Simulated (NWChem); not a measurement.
**NClO (nitrosyl chloride) at M06-2X/cc-pVTZ**

What is the vertical ionisation energy of NClO (nitrosyl chloride) at M06-2X/cc-pVTZ? 

The results are computed with NWChem 7.3.0.

8 further runs of the same task are left out: 5 that didn't finish, 3 set aside as unsound or not needed. Runs told in other sessions of the task aren't counted.

**Measured values to compare with.**

From NIST CCCBDB, for the gas: dipole moment 1.9 D.

The results are compared with them further down.

## (1) The molecule

The species is NClO (3 atoms), meant as a singlet with charge 0. SMILES: `O=NCl`. The coordinates come from a PBE0-D4/def2-TZVP relaxation.

Bond lengths: O1–N2 1.127 Å, N2–Cl3 1.944 Å. Angles: O1–N2–Cl3 113.9°.

## (2) Energy and forces at M06-2X/cc-pVTZ

test.nw reads:

```
echo
start test
title "ClNO M06-2X"
memory 2200 mb

geometry units angstroms noautosym nocenter noautoz
O     1.000080   -0.338330    0.513880
N     0.052050   -0.599550   -0.035840
Cl   -1.052130    0.937900   -0.478040
end

basis spherical bse
O library cc-pVTZ
N library cc-pVTZ
Cl library cc-pVTZ
end

dft
xc m06-2x
grid fine
convergence energy 1e-08
iterations 100
mulliken
end

task dft gradient
```

Started as:

```bash
nwchem test.nw > test.out
```

The program printed, shortened:

```text
[...]
          Wavefunction type:  closed shell.
          No. of atoms     :     3
          No. of electrons :    32
[...]
          Charge           :     0
          Spin multiplicity:     1
[...]
          AO basis - number of functions:    94
[...]
              XC Information
              --------------
                       M06-2X Method XC Functional
                     Hartree-Fock (Exact) Exchange  0.540
                        M06-2X Exchange Functional  1.000
                      M06-2X Correlation Potential  1.000
[...]
 d= 0,ls=0.0,diis     1   -589.9527384385 -6.76D+02  1.43D-02  1.24D+00     4.6
[...]
 d= 0,ls=0.0,diis    12   -590.0889167339 -2.69D-09  3.18D-07  3.39D-09    39.6
         Total DFT energy =     -590.088916733935
      One electron energy =     -983.549692814680
           Coulomb energy =      350.721423262620
    Exchange-Corr. energy =      -43.510115891518
 Nuclear repulsion energy =       86.249468709643
[...]
      Total Density - Mulliken Population Analysis
     ---------------------------------------------
    Atom       Charge   Shell Charges
 -----------   ------   -------------------------------------------------------
    1 O    8     7.96   1.95  0.26  1.02  0.56  1.26  2.00  0.85  0.01  0.04  0.00
    2 N    7     6.85   1.95  0.26  1.03  0.59  0.87  1.45  0.56  0.02  0.11  0.01
    3 Cl  17    17.19   2.00  1.83  0.24  1.21  0.70  5.82  1.12  2.78  1.47  0.01  0.02  0.00
[...]
  wavefunction    = closed shell
                         DFT ENERGY GRADIENTS
    atom               coordinates                        gradient
                 x          y          z           x          y          z
   1 O       1.889877  -0.639351   0.971092    0.005404  -0.000910   0.002875
   2 N       0.098360  -1.132985  -0.067728   -0.004183   0.001277  -0.002164
   3 Cl     -1.988237   1.772374  -0.903365   -0.001221  -0.000367  -0.000711
[...]
```

It took 65 s on 1 thread of Intel Xeon Platinum 8259CL at 2.50GHz (Skylake/Cascade Lake), shared host; peak memory 0.12 GiB.

## (3) The doublet cation: a single-point energy at UM06-2X/cc-pVTZ

clno.xyz reads:

```xyz
3

O      1.000080    -0.338330     0.513880
N      0.052050    -0.599550    -0.035840
Cl    -1.052130     0.937900    -0.478040
```

run.py reads:

```python
from ase.io import read
from ase.calculators.nwchem import NWChem

molecule = read('clno.xyz')

calc = NWChem(
    label='clno',
    theory='dft',
    memory='2200 mb',
    basis='cc-pVTZ',
    basispar='spherical bse',
    charge=1,
    dft={'xc': 'm06-2x', 'mult': '2', 'grid': 'fine', 'convergence': 'energy 1e-08', 'iterations': '100', 'mulliken': None},
    task='energy',
)
molecule.calc = calc

print("Total energy (eV):", round(molecule.get_potential_energy(), 6))
```

Started as:

```bash
export ASE_NWCHEM_COMMAND="nwchem PREFIX.nwi > PREFIX.nwo"
python run.py
```

The program printed:

```text
Total energy (eV): -16045.752651
```

The calculator wrote clno.nwi:

```
title "clno"

permanent_dir clno

scratch_dir clno

start clno

geometry units angstrom nocenter noautosym noautoz
  O  1.0000800000000001e+00 -3.3833000000000002e-01 5.1388000000000000e-01
  N  5.2049999999999999e-02 -5.9955000000000003e-01 -3.5839999999999997e-02
  Cl -1.0521300000000000e+00 9.3789999999999996e-01 -4.7804000000000002e-01
end

charge 1

memory 2200 mb

basis spherical bse noprint
   * library cc-pVTZ
end

dft
  xc m06-2x
  mult 2
  grid fine
  convergence energy 1e-08
  iterations 100
  mulliken
end

task dft energy
```

clno.nwo, shortened:

```text
[...]
          Wavefunction type:  spin polarized.
          No. of atoms     :     3
          No. of electrons :    31
[...]
          Charge           :     1
          Spin multiplicity:     2
[...]
          AO basis - number of functions:    94
[...]
              XC Information
              --------------
                       M06-2X Method XC Functional
                     Hartree-Fock (Exact) Exchange  0.540
                        M06-2X Exchange Functional  1.000
                      M06-2X Correlation Potential  1.000
[...]
 d= 0,ls=0.0,diis     1   -589.4042050200 -6.76D+02  1.08D-02  7.06D-01     5.2
[...]
 d= 0,ls=0.0,diis    19   -589.6705385146 -8.84D-09  5.08D-07  5.63D-10    73.6
[...]
         Total DFT energy =     -589.670538514646
      One electron energy =     -973.112059951501
           Coulomb energy =      340.307591027278
    Exchange-Corr. energy =      -43.115538300066
 Nuclear repulsion energy =       86.249468709643
[...]
      Total Density - Mulliken Population Analysis
     ---------------------------------------------
    Atom       Charge   Shell Charges
 -----------   ------   -------------------------------------------------------
    1 O    8     7.72   1.95  0.27  1.06  0.57  1.21  1.94  0.66  0.01  0.05  0.00
    2 N    7     6.64   1.95  0.26  1.04  0.49  0.86  1.46  0.44  0.02  0.11  0.01
    3 Cl  17    16.64   2.00  1.83  0.24  1.29  0.62  5.82  1.07  2.70  1.03  0.01  0.03  0.00
[...]
      <S2> =      0.7748 (Exact =     0.7500)
[...]
```

It took 75 s on 1 thread of Intel Xeon Platinum 8259CL at 2.50GHz (Skylake/Cascade Lake), shared host; peak memory 0.12 GiB.

## (4) Results

At M06-2X/cc-pVTZ:

| quantity | value |
| --- | --- |
| singlet NClO: total energy | -590.08892 Eh |
| singlet NClO: dipole moment | 1.85 D |
| singlet NClO: HOMO energy | -9.81 eV |
| singlet NClO: LUMO energy | -2.29 eV |
| singlet NClO: HOMO–LUMO gap | 7.52 eV |
| singlet NClO: largest force on an atom | 0.318 eV/Å |
| doublet cation: total energy | -589.67054 Eh |
| doublet cation: HOMO energy (highest over α and β) | -18.32 eV |
| doublet cation: LUMO energy (lowest over α and β) | -12.94 eV |
| doublet cation: ⟨S²⟩ | 0.775 |
| vertical ionisation energy (to the doublet cation) | 11.385 eV |

In words: Removing an electron at fixed nuclei costs 11.38 eV (1098 kJ/mol). The largest force (singlet NClO) is 0.32 eV/Å: the shape isn't a stationary point for this species at this level. −ε(HOMO) before ionisation, 9.81 eV, is 1.58 eV below this ionisation energy. At M06-2X/cc-pVTZ: The measured dipole moment is 1.90 D (NIST CCCBDB); the computed value is 0.05 D (2.5 %) too low.
